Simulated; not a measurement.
**BH2S+ (triplet): wave-function methods side by side, def2-QZVPP**

How much of the correlation energy of BH2S+ (triplet) does each wave-function method recover here?

Method: def2-QZVPP, core rule «outside noble gas», up to 6 orbitals frozen; program: unnamed code, Gaussian basis.

The runs, in order: UHF; ROHF; CCSD(T) on UHF.

**1. What is computed**

The geometry is a PBE0/def2-TZVP stationary point (not a proven minimum) of the parent state, kept for this charge and spin.

4 atoms, charge 1, spin multiplicity 3.

Atoms are counted from 1 here; the program's logs count them from 0.

Bond lengths: B1–S2 1.876 Å, B1–H3 1.201 Å, B1–H4 1.201 Å. Angles: S2–B1–H3 115.7°, S2–B1–H4 115.7°, H3–B1–H4 128.7°.

In the tables R marks a restricted open-shell determinant and U an unrestricted one; energies count from the table's Hartree-Fock row.

**2. UHF**

The input, in.yaml:

```yaml
crystal:
  periodic: [false, false, false]
  atoms:
    - {symbol: B, position_ang: [0.000000, 0.000000, 1.316372]}
    - {symbol: S, position_ang: [0.000000, 0.000000, -0.559290]}
    - {symbol: H, position_ang: [0.000000, 1.082487, 1.836590]}
    - {symbol: H, position_ang: [0.000000, -1.082487, 1.836590]}
basis:
  gaussian: {orbitals: "def2-QZVPP.json"}
total_charge: 1
magnetization: {spin_polarized: true, initial_magnetization: 2}
hamiltonian: {xc: hf}
output: {orbitals: {seedname: orbitals}}
```

Launch:

```bash
$ dft run in.yaml --threads 1 --pin off --events-out ev --progress --plain --max-ram 2393MiB
```

Standard output:

```text
Functional definition: HF
  name "HF"
  cite "Fock, Z. Phys. 61, 126 (1930) doi:10.1007/BF01340294"
  parent pbe
  exchange = exact_x
  correlation = 0
798 factors; their error is unknown
mean field evaluation 1: about -11510.6905 eV, gradient 1.1e1 eV
mean field evaluation 2: about -11511.7598 eV, gradient 4.0e0 eV
mean field evaluation 4: about -11512.0492 eV, gradient 6.5e-1 eV
mean field evaluation 8: about -11512.0599 eV, gradient 1.0e-1 eV
mean field evaluation 16: about -11510.7460 eV, gradient 1.1e1 eV
mean field -11512.11498686 eV, -423.0624225754 hartree, gradient 2.0e-5 eV, S^2 2.019851; 0 other end points of the search recorded, 0 dependent functions left out
reference -11512.11498686 eV, -423.0624225754 hartree; 12, 10 occupied and 175, 177 virtual orbitals, 798 factors
Total energy: -11512.11498686 eV, -423.0624225754 hartree
```

Run time: 3 s. Hardware: 1 thread of Arm Neoverse V1, shared host; peak memory 0.29 GiB.

From the report: ⟨S²⟩ of the determinant 2.020 (pure triplet: 2.00).

**3. ROHF**

in.yaml: that of step 2 with these lines changed.

```diff
@@ -10,3 +10,3 @@
 total_charge: 1
-magnetization: {spin_polarized: true, initial_magnetization: 2}
+magnetization: {spin_polarized: false, initial_magnetization: 2}
 hamiltonian: {xc: hf}
```

The command is unchanged.

Standard output:

```text
Functional definition: HF
  name "HF"
  cite "Fock, Z. Phys. 61, 126 (1930) doi:10.1007/BF01340294"
  parent pbe
  exchange = exact_x
  correlation = 0
798 factors; their error is unknown
mean field evaluation 1: about -11510.4138 eV, gradient 1.3e1 eV
mean field evaluation 2: about -11511.6536 eV, gradient 4.5e0 eV
mean field evaluation 4: about -11511.8509 eV, gradient 4.4e-1 eV
mean field evaluation 8: about -11511.9066 eV, gradient 4.8e-1 eV
mean field -11511.90666757 eV, -423.0547669825 hartree, gradient 1.8e-5 eV, S^2 2.000000; 0 other end points of the search recorded, 0 dependent functions left out
reference -11511.90666757 eV, -423.0547669825 hartree; 12, 10 occupied and 175, 177 virtual orbitals, 798 factors
Total energy: -11511.90666757 eV, -423.0547669825 hartree
```

Wall time 2.4 s (1 thread of Arm Neoverse V1, shared host); peak memory 0.28 GiB.

**4. CCSD(T) on UHF**

in.yaml: that of step 3 with these lines changed.

```diff
@@ -10,4 +10,3 @@
 total_charge: 1
-magnetization: {spin_polarized: false, initial_magnetization: 2}
-hamiltonian: {xc: hf}
-output: {orbitals: {seedname: orbitals}}
+magnetization: {spin_polarized: true, initial_magnetization: 2}
+correlation: {method: ccsd_t, electrons: outside_noble_gas}
```

Launch:

```bash
$ dft run in.yaml --threads 4 --pin off --events-out ev --progress --plain --max-ram 9574MiB
```

Standard output, shortened:

```text
Functional definition: HF
  name "HF"
  cite "Fock, Z. Phys. 61, 126 (1930) doi:10.1007/BF01340294"
  parent pbe
[...]
1111 factors; integrals over basis functions are off by at most 8.2e-4 eV
[...]
mean field -11512.11509735 eV, -423.0624266359 hartree, gradient 9.1e-6 eV, S^2 2.019851; 2 other end points of the search recorded, 0 dependent functions left out
determinant -11512.11509735 eV, -423.0624266359 hartree, with singles and doubles -11519.24419007 eV, -423.3244159608 hartree
determinant -11510.18387507 eV, -422.9914555260 hartree, with singles and doubles -11517.56901580 eV, -423.2628544419 hartree
determinant -11509.36094128 eV, -422.9612132670 hartree, with singles and doubles -11516.65338573 eV, -423.2292056577 hartree
6 core orbitals not correlated: weight in the atoms' cores, before any rotation towards them, 1.000 or more for the frozen orbitals, at most 0.000 for the correlated occupied ones
reference -11512.11509735 eV, -423.0624266359 hartree; 6, 4 occupied and 175, 177 virtual orbitals, 1111 factors
second order -5.97894523 eV of doubles, -0.00000000 eV of singles
cycle   1  -6.91452424 eV  change   -6.4e-1 eV  update   2.1e-2
[...]
cycle   9  -6.94171243 eV  change    8.0e-6 eV  update   9.1e-6
perturbative correction -0.25980023 eV, -0.0095474822 hartree
Total energy: -11519.31661001 eV, -423.3270773446 hartree
```

Run time: 14 s. Hardware: 4 threads of Arm Neoverse V1, shared host; peak memory 2.1 GiB.

From the report: ⟨S²⟩ of the determinant 2.020 (pure triplet: 2.00); correlation -7.2015 eV; T1 0.020; largest double amplitude 0.03.

**5. Misses and costs**

No level here is safe as a reference; UCCSD(T) serves as a yardstick only. Rows without a time come out of other runs: HF, MP2 and CCSD of CCSD(T), CCSDT of CCSDT(Q).

Differences are taken before rounding.

| method | energy from the lowest RHF (kJ/mol) | from UCCSD(T) (kJ/mol) | time |
| --- | --- | --- | --- |
| RHF | 0.0 | +715.0 |  |
| UHF | -20.1 | +694.8 |  |
| UMP2 | -597.0 | +118.0 |  |
| UCCSD | -689.9 | +25.1 |  |
| UCCSD(T) | -715.0 | 0 | 14 s |

**6. Outcome**

| quantity | value |
| --- | --- |
| UCCSD(T) below the RHF energy | -7.4099 eV |
| UMP2 from UCCSD(T) | +118.0 kJ/mol |
